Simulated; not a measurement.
**AlH4 (doublet): correlated methods under varied settings at distance Al1–H5 = 2.207 Å**

What do other methods and options give for AlH4 (doublet) at this geometry, and how long do they take?

The runs use an electronic-structure code, Gaussian basis; the settings change from run to run.

32 further runs of the same task are left out: 8 for a known fault of the program, 2 for a mislabelled method, 17 that didn't finish, 5 set aside as unsound or not needed.

## Step 1: What is computed

The geometry derives from a PBE0/def2-TZVP stationary point (not a proven minimum). One bond is set to the value named and the two fragments are kept rigid.

5 atoms, charge 0, spin multiplicity 2.

Atoms are counted from 1 here; the program's logs count them from 0.

Bond lengths: Al1–H4 1.595 Å, H2–H3 0.766 Å.

## Step 2: CASCI(1,3)/def2-SVP

Input file in.yaml:

```yaml
crystal:
  periodic: [false, false, false]
  atoms:
    - {symbol: Al, position_ang: [-0.069801, 0.017340, -0.131940]}
    - {symbol: H, position_ang: [0.438788, 0.018995, 1.986600]}
    - {symbol: H, position_ang: [-0.327000, 0.008287, 1.957217]}
    - {symbol: H, position_ang: [0.723367, 1.400503, -0.187969]}
    - {symbol: H, position_ang: [1.033338, -1.891970, -0.223958]}
basis:
  gaussian: {orbitals: def2-SVP}
magnetization: {spin_polarized: false, initial_magnetization: 1}
correlation: {active_space: {window: {electrons: 1, orbitals: 3}, fixed_orbitals: true}}
output: {forces: true}
```

Launch:

```bash
dft run in.yaml --threads 1 --pin off --events-out ev --progress --plain --max-ram 2393MiB
```

Standard output:

```text
Functional definition: HF
  name "HF"
  cite "Fock, Z. Phys. 61, 126 (1930) doi:10.1007/BF01340294"
  parent pbe
  exchange = exact_x
  correlation = 0
366 factors; integrals over basis functions are off by at most 1.4e-3 eV
mean field evaluation 1: about -6639.2914 eV, gradient 9.8e0 eV
mean field evaluation 2: about -6639.3028 eV, gradient 9.8e0 eV
mean field evaluation 4: about -6640.2207 eV, gradient 9.0e-1 eV
mean field evaluation 8: about -6640.2393 eV, gradient 6.0e-3 eV
mean field -6640.23932509 eV, -244.0242942813 hartree, gradient 1.3e-6 eV, S^2 0.750000; 0 other end points of the search recorded, 0 dependent functions left out
reference -6640.23932509 eV, -244.0242942813 hartree; 9, 8 occupied and 29, 30 virtual orbitals, 366 factors
state -6640.23932509 eV, -244.0242942813 hartree
the calculation of the forces begins
Total energy: -6640.23932509 eV, -244.0242942813 hartree
Atom 0 at    -0.069801     0.017340    -0.131940 Å, force     1.401533    -2.309061    -0.444205 eV/Å
Atom 1 at     0.438788     0.018995     1.986600 Å, force    -0.453634    -0.009919     0.073017 eV/Å
Atom 2 at    -0.327000     0.008287     1.957217 Å, force     0.456904    -0.006757     0.238557 eV/Å
Atom 3 at     0.723367     1.400503    -0.187969 Å, force    -0.012666    -0.236505    -0.000723 eV/Å
Atom 4 at     1.033338    -1.891970    -0.223958 Å, force    -1.392137     2.562243     0.133354 eV/Å
Dipole moment:    -0.311527     0.320202     0.303952 e Å
```

Run time: 0.21 s. Hardware: 1 thread of Arm Neoverse V2, shared host.

From the report: 3 determinants; active occupations 1.00, 0.00, 0.00. With so small a space the active step adds no correlation: the energy is the mean field's.

## Step 3: CCSD on UHF/6-31G

Edit in.yaml of step 2 so:

```diff
@@ -9,5 +9,6 @@
 basis:
-  gaussian: {orbitals: def2-SVP}
-magnetization: {spin_polarized: false, initial_magnetization: 1}
-correlation: {active_space: {window: {electrons: 1, orbitals: 3}, fixed_orbitals: true}}
+  gaussian: {orbitals: 6-31G}
+magnetization: {spin_polarized: true, initial_magnetization: 1}
+correlation: {method: ccsd, electrons: valence}
+scf: {lower_state_search: off}
 output: {forces: true}
```

The command is unchanged.

Standard output (excerpt; [...] marks lines left out):

```text
Functional definition: HF
  name "HF"
  cite "Fock, Z. Phys. 61, 126 (1930) doi:10.1007/BF01340294"
  parent pbe
[...]
266 factors; integrals over basis functions are off by at most 1.1e-3 eV
[...]
mean field -6641.33219811 eV, -244.0644566240 hartree, gradient 2.9e-6 eV, S^2 0.799626; 0 other end points of the search recorded, 0 dependent functions left out
5 core orbitals not correlated: weight in the atoms' cores, before any rotation towards them, 1.000 or more for the frozen orbitals, at most 0.000 for the correlated occupied ones
reference -6641.33219811 eV, -244.0644566240 hartree; 4, 3 occupied and 12, 13 virtual orbitals, 266 factors
second order -1.39548204 eV of doubles, -0.00000000 eV of singles
cycle   1  -1.82415824 eV  change   -4.3e-1 eV  update   6.9e-2
[...]
cycle  16  -2.16411205 eV  change    2.8e-7 eV  update   2.6e-7
[...]
Total energy: -6643.49631016 eV, -244.1439862750 hartree
Atom 0 at    -0.069801     0.017340    -0.131940 Å, force     0.628944    -2.320043    -0.872251 eV/Å
Atom 1 at     0.438788     0.018995     1.986600 Å, force    -0.376791     0.023413     0.364048 eV/Å
Atom 2 at    -0.327000     0.008287     1.957217 Å, force     0.450566    -0.001780     0.380141 eV/Å
Atom 3 at     0.723367     1.400503    -0.187969 Å, force     0.329043     0.411203     0.029321 eV/Å
Atom 4 at     1.033338    -1.891970    -0.223958 Å, force    -1.031762     1.887207     0.098742 eV/Å
Dipole moment:    -0.198356     0.207283     0.246256 e Å
Checks for a lower state left out: starts, cluster_reference, orbital_swaps, neighbouring_geometries, increment
```

Run time: 0.3 s. Hardware: 1 thread of Arm Neoverse V2, shared host.

From the report: ⟨S²⟩ of the determinant 0.800 (pure doublet: 0.75); correlation -2.1641 eV; T1 0.034; largest double amplitude 0.11.

## Step 4: NEVPT2(5,3)/def2-SVP

Edit in.yaml of step 3 so:

```diff
@@ -9,6 +9,5 @@
 basis:
-  gaussian: {orbitals: 6-31G}
-magnetization: {spin_polarized: true, initial_magnetization: 1}
-correlation: {method: ccsd, electrons: valence}
-scf: {lower_state_search: off}
-output: {forces: true}
+  gaussian: {orbitals: def2-SVP}
+magnetization: {spin_polarized: false, initial_magnetization: 1}
+correlation: {method: sc_nevpt2, electrons: outside_noble_gas, active_space: {window: {electrons: 5, orbitals: 3}}}
+accuracy: high
```

The command is unchanged.

Standard output:

```text
Functional definition: HF
  name "HF"
  cite "Fock, Z. Phys. 61, 126 (1930) doi:10.1007/BF01340294"
  parent pbe
  exchange = exact_x
  correlation = 0
755 factors; integrals over basis functions are off by at most 3.5e-9 eV
mean field evaluation 1: about -6639.2849 eV, gradient 9.8e0 eV
mean field evaluation 2: about -6639.3013 eV, gradient 9.8e0 eV
mean field evaluation 4: about -6640.2186 eV, gradient 8.9e-1 eV
mean field evaluation 8: about -6640.2394 eV, gradient 8.7e-3 eV
mean field -6640.23935365 eV, -244.0242953307 hartree, gradient 7.7e-8 eV, S^2 0.750000; 0 other end points of the search recorded, 0 dependent functions left out
reference -6640.23935365 eV, -244.0242953307 hartree; 9, 8 occupied and 29, 30 virtual orbitals, 755 factors
state -6640.23935365 eV, -244.0242953307 hartree
state -6640.23935365 eV, -244.0242953307 hartree; corrected -6642.34288479 eV, -244.1015986742 hartree
WARN: 2 active orbitals are nearly empty or full. The corrections depend on them more than the energy does, and are more stable in an active space without them
Total energy: -6642.34288479 eV, -244.1015986742 hartree
```

Wall time 0.6 s (1 thread of Arm Neoverse V2, shared host).

From the report: 3 determinants; active occupations 2.00, 2.00, 1.00. The report marks this result as in doubt.

## Step 5: NEVPT2(1,2)/def2-SVP

Edit in.yaml of step 4 so:

```diff
@@ -11,3 +11,3 @@
 magnetization: {spin_polarized: false, initial_magnetization: 1}
-correlation: {method: sc_nevpt2, electrons: outside_noble_gas, active_space: {window: {electrons: 5, orbitals: 3}}}
-accuracy: high
+correlation: {method: sc_nevpt2, electrons: outside_noble_gas, active_space: {window: {electrons: 1, orbitals: 2}, states: [{multiplicity: 2, weights: [1, 1]}]}}
+scf: {lower_state_search: full}
```

Same command.

Standard output (excerpt; [...] marks lines left out):

```text
Functional definition: HF
  name "HF"
  cite "Fock, Z. Phys. 61, 126 (1930) doi:10.1007/BF01340294"
  parent pbe
[...]
639 factors; integrals over basis functions are off by at most 2.3e-7 eV
[...]
mean field -6640.23935362 eV, -244.0242953296 hartree, gradient 1.3e-6 eV, S^2 0.750000; 3 other end points of the search recorded, 0 dependent functions left out
reference -6640.23935362 eV, -244.0242953296 hartree; 9, 8 occupied and 29, 30 virtual orbitals, 639 factors
state -6640.18630011 eV, -244.0223456490 hartree
state -6636.77674442 eV, -243.8970467886 hartree
state -6640.18630011 eV, -244.0223456490 hartree; corrected -6642.62422488 eV, -244.1119377318 hartree
state -6636.77674442 eV, -243.8970467886 hartree; corrected -6639.38230550 eV, -243.9927993923 hartree
Total energy: -6641.00326519 eV, -244.0523685620 hartree
```

Wall time 0.45 s (1 thread of Arm Neoverse V2, shared host).

From the report: 2 determinants; active occupations (of the averaged states) 0.50, 0.50.

## Step 6: CCSDT(Q) on ROHF/6-31G

Edit in.yaml of step 5 so:

```diff
@@ -9,5 +9,5 @@
 basis:
-  gaussian: {orbitals: def2-SVP}
+  gaussian: {orbitals: 6-31G}
 magnetization: {spin_polarized: false, initial_magnetization: 1}
-correlation: {method: sc_nevpt2, electrons: outside_noble_gas, active_space: {window: {electrons: 1, orbitals: 2}, states: [{multiplicity: 2, weights: [1, 1]}]}}
-scf: {lower_state_search: full}
+correlation: {method: ccsdt_q, electrons: valence, diis_vectors: 4}
+scf: {lower_state_search: off}
```

The command is unchanged.

Standard output (excerpt; [...] marks lines left out):

```text
Functional definition: HF
  name "HF"
  cite "Fock, Z. Phys. 61, 126 (1930) doi:10.1007/BF01340294"
  parent pbe
[...]
462 factors; integrals over basis functions are off by at most 8.6e-8 eV
[...]
mean field -6641.28714196 eV, -244.0628008409 hartree, gradient 2.6e-6 eV, S^2 0.750000; 0 other end points of the search recorded, 0 dependent functions left out
5 core orbitals not correlated: weight in the atoms' cores, before any rotation towards them, 1.000 or more for the frozen orbitals, at most 0.000 for the correlated occupied ones
reference -6641.28714196 eV, -244.0628008409 hartree; 4, 3 occupied and 12, 13 virtual orbitals, 462 factors
second order -1.45250322 eV of doubles, -0.01178627 eV of singles
cycle   1  -1.90761971 eV  change   -4.4e-1 eV  update   7.1e-2
[...]
cycle  18  -2.25340228 eV  change    4.2e-7 eV  update   3.3e-7
perturbative correction -0.00070327 eV, -0.0000258448 hartree
Total energy: -6643.54124751 eV, -244.1456376921 hartree
Checks for a lower state left out: stability, starts, cluster_reference, orbital_swaps, neighbouring_geometries, increment
```

Run time: 0.6 s. Hardware: 1 thread of Arm Neoverse V2, shared host.

From the report: correlation -2.2541 eV; T1 0.024; largest double amplitude 0.09.

## Step 7: MRCISD+Q(relaxed)(1,4)/6-31G

Edit in.yaml of step 6 so:

```diff
@@ -11,3 +11,2 @@
 magnetization: {spin_polarized: false, initial_magnetization: 1}
-correlation: {method: ccsdt_q, electrons: valence, diis_vectors: 4}
-scf: {lower_state_search: off}
+correlation: {method: fic_mrcisd_q_relaxed, electrons: outside_noble_gas, active_space: {window: {electrons: 1, orbitals: 4}, states: [{multiplicity: 2, weights: [0.5, 1, 1]}], root: 0}}
```

Same command.

Standard output (excerpt; [...] marks lines left out):

```text
Functional definition: HF
  name "HF"
  cite "Fock, Z. Phys. 61, 126 (1930) doi:10.1007/BF01340294"
  parent pbe
[...]
462 factors; integrals over basis functions are off by at most 8.6e-8 eV
[...]
mean field -6641.28714196 eV, -244.0628008409 hartree, gradient 2.6e-6 eV, S^2 0.750000; 0 other end points of the search recorded, 0 dependent functions left out
reference -6641.28714196 eV, -244.0628008409 hartree; 9, 8 occupied and 12, 13 virtual orbitals, 462 factors
state -6641.16296415 eV, -244.0582373905 hartree
state -6637.81823281 eV, -243.9353207811 hartree
state -6636.42753366 eV, -243.8842135297 hartree
contracted CI cycle   1: correlation 0.00000000 eV, 0.0000000000 hartree, residual 9.25e0 eV
contracted CI cycle   2: correlation -2.07936580 eV, -0.0764152839 hartree, residual 1.73e0 eV
contracted CI cycle   3: correlation -2.20101952 eV, -0.0808859753 hartree, residual 6.14e-1 eV
[...]
contracted CI cycle  17: correlation -3.14306994 eV, -0.1155056900 hartree, residual 2.59e-3 eV
contracted CI cycle  18: correlation -3.14307012 eV, -0.1155056966 hartree, residual 7.06e-4 eV
contracted CI cycle  19: correlation -3.14307015 eV, -0.1155056974 hartree, residual 3.88e-4 eV
contracted CI cycle  20: correlation -3.14307015 eV, -0.1155056976 hartree, residual 2.18e-4 eV
contracted CI cycle  21: correlation -3.14307015 eV, -0.1155056977 hartree, residual 8.03e-5 eV
contracted CI cycle  22: correlation -3.14307015 eV, -0.1155056977 hartree, residual 6.12e-5 eV
contracted CI cycle  23: correlation -3.14307015 eV, -0.1155056977 hartree, residual 4.65e-5 eV
contracted CI cycle  24: correlation -3.14307015 eV, -0.1155056977 hartree, residual 1.80e-5 eV
contracted CI cycle  25: correlation -3.14307015 eV, -0.1155056977 hartree, residual 9.58e-6 eV
state -6636.42753366 eV, -243.8842135297 hartree; corrected -6642.50859548 eV, -244.1076884299 hartree
WARN: 1 active orbitals are nearly empty or full. The corrections depend on them more than the energy does, and are more stable in an active space without them
Total energy: -6643.56304023 eV, -244.1464385598 hartree
```

It took 1.7 s on 1 thread of Arm Neoverse V2, shared host.

From the report: 4 determinants; active occupations (of the averaged states) 0.40, 0.40, 0.20, 0.00. The report marks this result as in doubt.

## Step 8: HF/6-31G

Edit in.yaml of step 7 so:

```diff
@@ -11,2 +11,4 @@
 magnetization: {spin_polarized: false, initial_magnetization: 1}
-correlation: {method: fic_mrcisd_q_relaxed, electrons: outside_noble_gas, active_space: {window: {electrons: 1, orbitals: 4}, states: [{multiplicity: 2, weights: [0.5, 1, 1]}], root: 0}}
+hamiltonian: {xc: hf}
+scf: {lower_state_search: light}
+output: {orbitals: {seedname: orbitals}}
```

Launched as before.

Standard output:

```text
Functional definition: HF
  name "HF"
  cite "Fock, Z. Phys. 61, 126 (1930) doi:10.1007/BF01340294"
  parent pbe
  exchange = exact_x
  correlation = 0
266 factors; integrals over basis functions are off by at most 1.1e-3 eV
mean field evaluation 1: about -6640.4729 eV, gradient 8.9e0 eV
mean field evaluation 2: about -6640.4734 eV, gradient 8.9e0 eV
mean field evaluation 4: about -6641.2699 eV, gradient 7.5e-1 eV
mean field evaluation 8: about -6641.2871 eV, gradient 6.0e-3 eV
mean field -6641.28708136 eV, -244.0627986139 hartree, gradient 4.2e-5 eV, S^2 0.750000; 0 other end points of the search recorded, 0 dependent functions left out
reference -6641.28708136 eV, -244.0627986139 hartree; 9, 8 occupied and 12, 13 virtual orbitals, 266 factors
Total energy: -6641.28708136 eV, -244.0627986139 hartree
```

Wall time 0.09 s (1 thread of Arm Neoverse V2, shared host).

## Step 9: CCSD(T) on ROHF/6-31G

Edit in.yaml of step 8 so:

```diff
@@ -11,4 +11,3 @@
 magnetization: {spin_polarized: false, initial_magnetization: 1}
-hamiltonian: {xc: hf}
-scf: {lower_state_search: light}
-output: {orbitals: {seedname: orbitals}}
+correlation: {method: ccsd_t, electrons: outside_noble_gas}
+scf: {lower_state_search: off}
```

The command is unchanged.

Standard output (excerpt; [...] marks lines left out):

```text
Functional definition: HF
  name "HF"
  cite "Fock, Z. Phys. 61, 126 (1930) doi:10.1007/BF01340294"
  parent pbe
[...]
266 factors; integrals over basis functions are off by at most 1.1e-3 eV
[...]
mean field -6641.28708136 eV, -244.0627986139 hartree, gradient 2.5e-6 eV, S^2 0.750000; 0 other end points of the search recorded, 0 dependent functions left out
5 core orbitals not correlated: weight in the atoms' cores, before any rotation towards them, 1.000 or more for the frozen orbitals, at most 0.000 for the correlated occupied ones
reference -6641.28708136 eV, -244.0627986139 hartree; 4, 3 occupied and 12, 13 virtual orbitals, 266 factors
second order -1.45245060 eV of doubles, -0.01178611 eV of singles
cycle   1  -1.90759072 eV  change   -4.4e-1 eV  update   6.9e-2
[...]
cycle  13  -2.20674517 eV  change    1.2e-6 eV  update   2.6e-6
perturbative correction -0.03036645 eV, -0.0011159466 hartree
Total energy: -6643.52419298 eV, -244.1450109496 hartree
Checks for a lower state left out: stability, starts, cluster_reference, orbital_swaps, neighbouring_geometries, increment
```

Run time: 0.15 s. Hardware: 1 thread of Arm Neoverse V2, shared host.

From the report: correlation -2.2371 eV; T1 0.023; largest double amplitude 0.09.

## Step 10: BCCD on ROHF/def2-SVP

Edit in.yaml of step 9 so:

```diff
@@ -9,5 +9,6 @@
 basis:
-  gaussian: {orbitals: 6-31G}
+  gaussian: {orbitals: def2-SVP}
 magnetization: {spin_polarized: false, initial_magnetization: 1}
-correlation: {method: ccsd_t, electrons: outside_noble_gas}
-scf: {lower_state_search: off}
+correlation: {method: bccd, electrons: valence}
+scf: {omitted_lower_state_checks: [cluster_reference]}
+output: {forces: true}
```

Same command.

Standard output (excerpt; [...] marks lines left out):

```text
Functional definition: HF
  name "HF"
  cite "Fock, Z. Phys. 61, 126 (1930) doi:10.1007/BF01340294"
  parent pbe
[...]
366 factors; integrals over basis functions are off by at most 1.4e-3 eV
[...]
mean field -6640.23932509 eV, -244.0242942813 hartree, gradient 1.3e-6 eV, S^2 0.750000; 0 other end points of the search recorded, 0 dependent functions left out
5 core orbitals not correlated: weight in the atoms' cores, before any rotation towards them, 1.000 or more for the frozen orbitals, at most 0.000 for the correlated occupied ones
reference -6640.23932509 eV, -244.0242942813 hartree; 4, 3 occupied and 29, 30 virtual orbitals, 366 factors
second order -2.33207339 eV of doubles, -0.01798082 eV of singles
cycle   1  -2.88869164 eV  change   -5.4e-1 eV  update   6.7e-2
[...]
cycle  15  -3.15851131 eV  change   -1.2e-6 eV  update   6.8e-7
[...]
Total energy: -6643.39783641 eV, -244.1403674312 hartree
Atom 0 at    -0.069801     0.017340    -0.131940 Å, force     1.161261    -2.095325    -0.386128 eV/Å
Atom 1 at     0.438788     0.018995     1.986600 Å, force     0.088720     0.025794     0.091979 eV/Å
Atom 2 at    -0.327000     0.008287     1.957217 Å, force    -0.059183    -0.010007     0.134557 eV/Å
Atom 3 at     0.723367     1.400503    -0.187969 Å, force     0.021518    -0.114264     0.043751 eV/Å
Atom 4 at     1.033338    -1.891970    -0.223958 Å, force    -1.212315     2.193802     0.115841 eV/Å
Dipole moment:    -0.219970     0.226653     0.289709 e Å
Checks for a lower state left out: cluster_reference
```

Run time: 1.2 s. Hardware: 1 thread of Arm Neoverse V2, shared host.

From the report: correlation -3.1585 eV; largest double amplitude 0.08.

## Step 11: All runs side by side

Where basis and cores are those of an earlier FCI/6-31G run (-6643.5416 eV), and the state is the same kind, the miss against it is given. † marks a result that the program doubts.

```
                                                     level         correlated  functions  energy (eV)  from FCI (meV)    time
                                       CASCI(1,3)/def2-SVP                            38   -6640.2393                  0.21 s
                                         CCSD on UHF/6-31G            valence         21   -6643.4963            45.3   0.3 s
                                    NEVPT2(5,3)/def2-SVP †  outside noble gas         38   -6642.3429                   0.6 s
             NEVPT2(1,2)/def2-SVP (mean of several states)  outside noble gas         38   -6641.0033                  0.45 s
                                    CCSDT(Q) on ROHF/6-31G            valence         21   -6643.5412             0.3   0.6 s
MRCISD+Q(relaxed)(1,4)/6-31G (lowest root of an average) †  outside noble gas         21   -6643.5630                   1.7 s
                                                  HF/6-31G                            21   -6641.2871          2254.5  0.09 s
                                     CCSD(T) on ROHF/6-31G  outside noble gas         21   -6643.5242            17.4  0.15 s
                                     BCCD on ROHF/def2-SVP            valence         38   -6643.3978                   1.2 s
```

## Step 12: Results

| quantity | value |
| --- | --- |
| runs | 9 |
| quickest | HF/6-31G, 0.09 s |
| slowest | MRCISD+Q(relaxed)(1,4)/6-31G (lowest root of an average) †, 1.7 s |

In words: Total energies in different bases, with other cores or another treatment of relativity can't be set against each other. MRCISD+Q(relaxed)(1,4)/6-31G (lowest root of an average) † took 19 times as long as HF/6-31G; the jobs differ in more than the method. Among the correlated runs with a miss given, it spans +0 to +45 meV. Hartree-Fock, CASSCF and CASCI lack dynamic correlation by design.
